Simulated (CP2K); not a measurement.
# OF2 (oxygen difluoride) at revPBE-D3(BJ)/TZV2P-MOLOPT-PBE-GTH (core potential)

What is the vertical ionisation energy of OF2 (oxygen difluoride) at revPBE-D3(BJ)/TZV2P-MOLOPT-PBE-GTH (core potential)? 

Program for the calculation: CP2K 2026.2.

**Measured values to compare with.**

From NIST CCCBDB, for the gas: dipole moment 0.3 D.

How close the calculation comes is told below.

## (1) The structure to begin with

The species is OF2 (3 atoms), meant as a singlet with charge 0. As SMILES, `FOF`. The coordinates come from a PBE0-D4/def2-TZVP relaxation.

Bond lengths: F1–O2 1.381 Å, O2–F3 1.381 Å. Angles: F1–O2–F3 103.9°.

## (2) The energy at revPBE-D3(BJ)/TZV2P-MOLOPT-PBE-GTH (core potential)

Contents of molecule.xyz:

```xyz
3

F      0.953290    -0.339960     0.488270
O      0.000520     0.563910     0.062040
F     -0.953810    -0.223960    -0.550310
```

Contents of calc.inp:

```
&FORCE_EVAL
   METHOD Quickstep
   &DFT
      BASIS_SET_FILE_NAME BASIS_MOLOPT_UZH
      POTENTIAL_FILE_NAME POTENTIAL_UZH
      CHARGE 0
      MULTIPLICITY 1
      &QS
         METHOD GPW
         EPS_DEFAULT 1.0E-10
      &END
      &MGRID
         CUTOFF 400
         REL_CUTOFF 50
         NGRIDS 4
      &END
      &POISSON
         PERIODIC NONE
         POISSON_SOLVER MULTIPOLE
      &END
      ! self-consistent field
      &SCF
         SCF_GUESS ATOMIC
         EPS_SCF 1.0E-06
         MAX_SCF 100
         ADDED_MOS 5
         &DIAGONALIZATION
            ALGORITHM STANDARD
         &END
         &MIXING
            METHOD DIRECT_P_MIXING
            ALPHA 0.4
         &END
      &END
      ! exchange and correlation
      &XC
         &XC_FUNCTIONAL
            &PBE
               PARAMETRIZATION REVPBE
            &END
         &END
         &VDW_POTENTIAL
            POTENTIAL_TYPE PAIR_POTENTIAL
            &PAIR_POTENTIAL
               TYPE DFTD3(BJ)
               PARAMETER_FILE_NAME dftd3.dat
               REFERENCE_FUNCTIONAL revPBE
               R_CUTOFF 15
            &END
         &END
      &END
      &PRINT
         &MOMENTS
            PERIODIC F
            REFERENCE COM
            MAX_MOMENT 1
         &END
         &MO ON
            ENERGIES T
            OCCUPATION_NUMBERS T
            NDIGITS 6
            &EACH
               QS_SCF 0
            &END
            ADD_LAST NUMERIC
         &END
         &HIRSHFELD OFF
         &END
      &END
   &END
   &SUBSYS
      &CELL
         ABC [angstrom] 8.9 7.9 8
         PERIODIC NONE
      &END
      &TOPOLOGY
         COORD_FILE_NAME molecule.xyz
         COORD_FILE_FORMAT XYZ
         &CENTER_COORDINATES
         &END
      &END
      &KIND F
         BASIS_SET TZV2P-MOLOPT-PBE-GTH-q7
         POTENTIAL GTH-PBE-q7
      &END
      &KIND O
         BASIS_SET TZV2P-MOLOPT-PBE-GTH-q6
         POTENTIAL GTH-PBE-q6
      &END
   &END
&END
&GLOBAL
   PROJECT_NAME calc
   RUN_TYPE ENERGY
   PRINT_LEVEL MEDIUM
&END
```

Command:

```
OMP_NUM_THREADS=1 cp2k.psmp calc.inp > calc.out
```

What it wrote:

```text
CP2K| version string:                                       CP2K version 2026.2
[...]
 GLOBAL| Method name                                                        CP2K
[...]
 GLOBAL| Run type                                                         ENERGY
[...]
 DFT| Spin restricted Kohn-Sham (RKS) calculation                            RKS
 DFT| Multiplicity                                                             1
[...]
 DFT| Charge                                                                   0
[...]
 FUNCTIONAL| PBE:
[...]
 QS| Method:                                                                 GPW
[...]
 QS| Density cutoff [a.u.]:                                                200.0
[...]
 QS| Relative density cutoff [a.u.]:                                        25.0
[...]
                             - Atoms:                                          3
[...]
                             - Spherical basis functions:                     87
[...]
 Number of electrons:                                                         20
[...]
     1 P_Mix/Diag. 0.40E+00    0.6     0.63527910       -64.5267305120 -6.45E+01
[...]
    14 DIIS/Diag.  0.88E-06    0.6     0.00000040       -64.3463107552 -4.93E-11
  *** SCF run converged in    14 steps ***
[...]
  Overlap energy of the core charge distribution:               0.00000000000003
  Self energy of the core charge distribution:               -170.24822592708904
  Core Hamiltonian energy:                                     47.63925379371457
  Hartree energy:                                              70.95789939352342
  Exchange-correlation energy:                                -12.69371105199011
  Dispersion energy:                                           -0.00152696331285
  Total energy:                                               -64.34631075515398
[...]
                     Mulliken Population Analysis
 #  Atom  Element  Kind  Atomic population                           Net charge
       1     F        1          7.092705                             -0.092705
       2     O        2          5.815016                              0.184984
       3     F        1          7.092279                             -0.092279
 # Total charge                             20.000000                  0.000000
[...]
  Dipole moment [Debye]
    X=  0.5308809E-03 Y=  0.2283440E+00 Z=  0.2543660E-01  Total=      0.2297570
 ENERGY| Total FORCE_EVAL ( QS ) energy [hartree]            -64.346310755153979
[...]
```

Run time: 9.9 s. Hardware: 1 thread of Arm Neoverse V1, shared host; peak memory 0.51 GiB.

## (3) The doublet cation

Contents of job.inp:

```
&GLOBAL
  PROJECT job
  RUN_TYPE ENERGY
  PRINT_LEVEL MEDIUM
&END GLOBAL

&FORCE_EVAL
  METHOD QS
  &DFT
    BASIS_SET_FILE_NAME BASIS_MOLOPT_UZH
    POTENTIAL_FILE_NAME POTENTIAL_UZH
    CHARGE 1
    MULTIPLICITY 2
    SPIN_POLARIZED T
    &QS
      METHOD GPW
      EPS_DEFAULT 1.0E-10
    &END QS
    &MGRID
      CUTOFF 400
      REL_CUTOFF 50
      NGRIDS 4
    &END MGRID
    &POISSON
      PERIODIC NONE
      POISSON_SOLVER MULTIPOLE
    &END POISSON
    &SCF
      SCF_GUESS ATOMIC
      EPS_SCF 1.0E-06
      MAX_SCF 50
      &OT
        MINIMIZER DIIS
        PRECONDITIONER FULL_ALL
      &END OT
      &OUTER_SCF
        EPS_SCF 1.0E-06
        MAX_SCF 8
      &END OUTER_SCF
    &END SCF
    &XC
      &XC_FUNCTIONAL
        &PBE
          PARAMETRIZATION REVPBE
        &END PBE
      &END XC_FUNCTIONAL
      &VDW_POTENTIAL
        POTENTIAL_TYPE PAIR_POTENTIAL
        &PAIR_POTENTIAL
          TYPE DFTD3(BJ)
          PARAMETER_FILE_NAME dftd3.dat
          REFERENCE_FUNCTIONAL revPBE
          R_CUTOFF 15
        &END PAIR_POTENTIAL
      &END VDW_POTENTIAL
    &END XC
    &PRINT
      &MOMENTS
        PERIODIC F
        REFERENCE COM
        MAX_MOMENT 1
      &END MOMENTS
      &MO_CUBES
        NLUMO 5
        NHOMO -1
        WRITE_CUBE F
      &END MO_CUBES
      &HIRSHFELD OFF
      &END HIRSHFELD
    &END PRINT
  &END DFT
  &SUBSYS
    &CELL
      ABC 8.9 7.9 8
      PERIODIC NONE
    &END CELL
    &COORD
      F      0.953290    -0.339960     0.488270
      O      0.000520     0.563910     0.062040
      F     -0.953810    -0.223960    -0.550310
    &END COORD
    &TOPOLOGY
      &CENTER_COORDINATES
      &END CENTER_COORDINATES
    &END TOPOLOGY
    &KIND F
      BASIS_SET TZV2P-MOLOPT-PBE-GTH-q7
      POTENTIAL GTH-PBE-q7
    &END KIND
    &KIND O
      BASIS_SET TZV2P-MOLOPT-PBE-GTH-q6
      POTENTIAL GTH-PBE-q6
    &END KIND
  &END SUBSYS
&END FORCE_EVAL
```

Command:

```
OMP_NUM_THREADS=1 cp2k.psmp -i job.inp -o job.out
```

What it wrote:

```text
CP2K| version string:                                       CP2K version 2026.2
[...]
 GLOBAL| Method name                                                        CP2K
[...]
 GLOBAL| Run type                                                         ENERGY
[...]
 DFT| Spin unrestricted (spin-polarized) Kohn-Sham calculation               UKS
 DFT| Multiplicity                                                             2
[...]
 DFT| Charge                                                                   1
[...]
 FUNCTIONAL| PBE:
[...]
 QS| Method:                                                                 GPW
[...]
 QS| Density cutoff [a.u.]:                                                200.0
[...]
 QS| Relative density cutoff [a.u.]:                                        25.0
[...]
                             - Atoms:                                          3
[...]
                             - Spherical basis functions:                     87
[...]
 Number of electrons:                                                         10
[...]
     1 OT DIIS     0.15E+00    1.0     0.07173962       -62.5126996664 -6.25E+01
[...]
    34 OT DIIS     0.15E+00    1.1     0.00000082       -63.8893402650 -1.11E-09
  *** SCF run converged in    34 steps ***
[...]
  Overlap energy of the core charge distribution:               0.00000000000003
  Self energy of the core charge distribution:               -170.24822592708904
  Core Hamiltonian energy:                                     46.64214862361178
  Hartree energy:                                              71.91921603141550
  Exchange-correlation energy:                                -12.20095202967306
  Dispersion energy:                                           -0.00152696331285
  Total energy:                                               -63.88934026504764
[...]
                     Mulliken Population Analysis
 #  Atom  Element  Kind  Atomic population (alpha,beta) Net charge  Spin moment
       1     F        1         3.513408     3.301583     0.185009     0.211826
       2     O        2         2.973315     2.397064     0.629620     0.576251
       3     F        1         3.513276     3.301353     0.185371     0.211924
 # Total charge and spin       10.000000     9.000000     1.000000     1.000000
[...]
  Dipole moment [Debye]
    X=  0.6506044E-03 Y=  0.6318812E+00 Z=  0.6960847E-01  Total=      0.6357040
[...]
 WARNING : did not converge in ot_eigensolver
 number of iterations          299  exceeded maximum
 current gradient / target gradient   1.5046326179434829E-003  /    1.0000000000000001E-005
[...]
 WARNING : did not converge in ot_eigensolver
 number of iterations          299  exceeded maximum
 current gradient / target gradient   1.8844497214429020E-003  /    1.0000000000000001E-005
[...]
 HOMO - LUMO gap [eV] :    2.991000
 ENERGY| Total FORCE_EVAL ( QS ) energy [hartree]            -63.889340265047643
[...]
```

It took 41 s on 1 thread of Arm Neoverse V1, shared host; peak memory 0.62 GiB.

## (4) Results

At revPBE-D3(BJ)/TZV2P-MOLOPT-PBE-GTH (core potential):

```
                                          quantity         value
                         singlet OF2: total energy  -64.34631 Eh
                        singlet OF2: dipole moment        0.23 D
                          singlet OF2: HOMO energy      -7.43 eV
                          singlet OF2: LUMO energy      -3.57 eV
                        singlet OF2: HOMO–LUMO gap       3.86 eV
                    singlet OF2: dispersion energy  -4.01 kJ/mol
                      doublet cation: total energy  -63.88934 Eh
doublet cation: HOMO energy (highest over α and β)     -19.34 eV
 doublet cation: LUMO energy (lowest over α and β)     -17.44 eV
                 doublet cation: dispersion energy  -4.01 kJ/mol
                              doublet cation: ⟨S²⟩         0.752
vertical ionisation energy (to the doublet cation)     12.435 eV
```

In words: The vertical ionisation energy comes to 12.43 eV (1200 kJ/mol). The negative HOMO energy of the first species, 7.43 eV, lies 5.01 eV below that difference. At revPBE-D3(BJ)/TZV2P-MOLOPT-PBE-GTH: The measured dipole moment is 0.30 D (NIST CCCBDB); the computed value is 0.07 D (23 %) too low. Mulliken charges (doublet cation) run from +0.19 on F1 to +0.63 on O2; they depend strongly on the basis.
